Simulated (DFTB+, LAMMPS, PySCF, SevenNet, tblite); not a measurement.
**How well does each level of theory give the cohesive energy of 3C-SiC?**

Reference value: 6.48 eV/atom (measured, static lattice: zero-point vibration energy added; as tabulated in Mejia-Rodriguez and Trickey (2018), arXiv:1807.09216).

Problem. What do Gao–Weber SiC.gw, Tersoff SiC_1990.tersoff, DFTB cp2k-nonscc, GFN2-xTB, SevenNet-0, Hartree–Fock, MP2 give, and how far is each from the reference?

Solution. 
| level (code) | value (eV/atom) | cell (Å³/atom) | error (eV/atom) |
|---|---|---|---|
| Gao–Weber SiC.gw (LAMMPS) | 6.41 | 10.36 | -0.07 |
| Tersoff SiC_1990.tersoff (LAMMPS) | 6.21 | 9.99 | -0.27 |
| DFTB cp2k-nonscc (DFTB+) | 7.12 | 10.53 | +0.64 |
| GFN2-xTB (tblite) | 6.73 | 10.46 | +0.25 |
| SevenNet-0 (SevenNet) | 5.84 | 10.49 | -0.64 |
| Hartree–Fock (PySCF) | 4.54 ± 0.1 | 10.29 | -1.94 |
| MP2 (PySCF) | 6.91 ± 0.1 | 10.17 | +0.43 |

Leaving aside Gao–Weber SiC.gw, Tersoff SiC_1990.tersoff, DFTB cp2k-nonscc, GFN2-xTB, SevenNet-0, which can be fitted to such values or carry a doubt: Of these levels MP2 (+0.43 eV/atom) comes nearest. Hartree–Fock (-1.94 eV/atom) misses by most. Neither of these two lands within 0.1 eV/atom.

A ± on a computed value is a rough bar: the spread of its extrapolation, a floor set from checks against published values, or a statistical error. DFTB cp2k-nonscc, GFN2-xTB: the free atoms are run in the same model without spin. DFTB cp2k-nonscc: this tight-binding set is not self-consistent in the charges. GFN2-xTB: the method was fitted mainly to molecules. GFN2-xTB: the run uses a supercell at the zone centre in place of a k mesh. SevenNet-0: free atoms can lie outside what these potentials were trained on. Each level is taken at its own relaxed cell.

Empirical potentials (Gao–Weber SiC.gw, Tersoff SiC_1990.tersoff) are fitted to chosen data, which need not cover the solid at hand: agreement can be built in, and what lay outside the fit can be far off. Machine-learned potentials (SevenNet-0) are trained on DFT data, which may include these solids.

Differences are worked out from the printed values.
